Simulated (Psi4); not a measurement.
CH$_{2}$F$_{2}$, charge -1, doublet, at the geometry of the source list (a state made from the parent by changing its charge; the spin is typed, not shown lowest) (a gas-phase anion, which may not be bound at this level); TPSS/6-31G** in Psi4.

Psi4 was given this input:
```
memory 2 GB

molecule {
-1 2
  F    -1.06630000   -0.74440000   -0.06750000
  C    -0.00230000    0.07460000    0.00820000
  F     1.10940000   -0.67610000   -0.08880000
  H    -0.00830000    0.57280000    0.98710000
  H    -0.03250000    0.77310000   -0.83900000
symmetry c1
}

set basis 6-31g**
set reference uks

energy('tpss')
print_variables()
```

What does Psi4 print? Leave out banner, timings and long lists.


```
   => Loading Basis Set <=

    Name: 6-31G**
    Role: ORBITAL
    Keyword: BASIS

         ---------------------------------------------------------
                                   SCF
               by Justin Turney, Rob Parrish, Andy Simmonett
                          and Daniel G. A. Smith
                              UKS Reference
         ---------------------------------------------------------

  ==> Geometry <==

    Molecular point group: c1
    Full point group: C1

    Geometry (in Angstrom), charge = -1, multiplicity = 2:

       Center              X                  Y                   Z               Mass
    ------------   -----------------  -----------------  -----------------  -----------------
         F           -1.080721774457    -0.268829306004    -0.015170390595    18.998403162730
         C           -0.016721774457     0.550170693996     0.060529609405    12.000000000000
         F            1.094978225543    -0.200529306004    -0.036470390595    18.998403162730
         H           -0.022721774457     1.048370693996     1.039429609405     1.007825032230
         H           -0.046921774457     1.248670693996    -0.786670390595     1.007825032230

  Running in c1 symmetry.

  Rotational constants: A =      1.65371  B =      0.36086  C =      0.31505 [cm^-1]
  Rotational constants: A =  49576.85856  B =  10818.20833  C =   9444.98041 [MHz]
  Nuclear repulsion =   77.819809352036870

  Charge       = -1
  Multiplicity = 2
  Electrons    = 27
  Nalpha       = 14
  Nbeta        = 13

  ==> Algorithm <==

  SCF Algorithm Type is DF.
  DIIS enabled.
  MOM disabled.
  Fractional occupation disabled.
  Guess Type is SAD.
  Energy threshold   = 1.00e-06
  Density threshold  = 1.00e-06
  Integral threshold = 1.00e-12

  ==> Primary Basis <==

  Basis Set: 6-31G**
    Blend: 6-31G**
    Number of shells: 24
    Number of basis functions: 55
    Number of Cartesian functions: 55
    Spherical Harmonics?: false
    Max angular momentum: 2

  ==> DFT Potential <==

   => LibXC <=

    Version 7.1.2
    S. Lehtola, C. Steigemann, M. J. T. Oliveira, and M. A. L. Marques,  SoftwareX 7, 1–5 (2018) (10.1016/j.softx.2017.11.002)

   => Composite Functional: TPSS <=

    TPSS Meta-GGA XC Functional

    J. Tao, et al., Phys. Rev. Lett., 91, 146401, 2003

    Deriv               =              1
    GGA                 =           TRUE
    Meta                =           TRUE

    Exchange Hybrid     =          FALSE
[...]
      Ntotal   =   27.0000014955 ; deviation = 1.495e-06

   @Spin Contamination Metric:   3.717542878E-03
   @S^2 Expected:                7.500000000E-01
   @S^2 Observed:                7.537175429E-01
   @S   Expected:                5.000000000E-01
   @S   Observed:                5.000000000E-01

    Orbital Energies [Eh]
    ---------------------

    Alpha Occupied:

[...]
    Alpha Virtual:

[...]
    Beta Occupied:

[...]
      13A     -0.004865

    Beta Virtual:

[...]
    Final Occupation by Irrep:
              A
    DOCC [    13 ]
    SOCC [     1 ]
    NA   [    14 ]
    NB   [    13 ]

  @DF-UKS Final Energy:  -238.79229826672878

   => Energetics <=

    Nuclear Repulsion Energy =             77.8198093520368701
    One-Electron Energy =                -492.2602320555646429
    Two-Electron Energy =                 203.0988308217940244
    DFT Exchange-Correlation Energy =     -27.4507063849950583
    Empirical Dispersion Energy =           0.0000000000000000
    VV10 Nonlocal Energy =                  0.0000000000000000
    Total Energy =                       -238.7922982667287783

  UHF NO Occupations:
  HONO-2 :   12  A 1.9995217
  HONO-1 :   13  A 1.9987425
  HONO-0 :   14  A 1.0000000
  LUNO+0 :   15  A 0.0012575
  LUNO+1 :   16  A 0.0004783
  LUNO+2 :   17  A 0.0001013
  LUNO+3 :   18  A 0.0000134

Computation Completed

Properties will be evaluated at   0.000000,   0.000000,   0.000000 [a0]

Properties computed using the SCF density matrix

 Multipole Moments:

 ------------------------------------------------------------------------------------
     Multipole            Electronic (a.u.)      Nuclear  (a.u.)        Total (a.u.)
 ------------------------------------------------------------------------------------

 L = 1.  Multiply by 2.5417464519 to convert [e a0] to [Debye]
 Dipole X            :          0.1193998           -0.0787376            0.0406622
 Dipole Y            :         -3.9435413            2.5961776           -1.3473637
 Dipole Z            :         -0.4338583            0.2856696           -0.1481887
 Magnitude           :                                                    1.3560981

 ------------------------------------------------------------------------------------

  Variable Map:
  ----------------------------------------------------------------------------
[...]
  Array Variable Map:
  ----------------------------------------------------------------------------
[...]
[...]
```
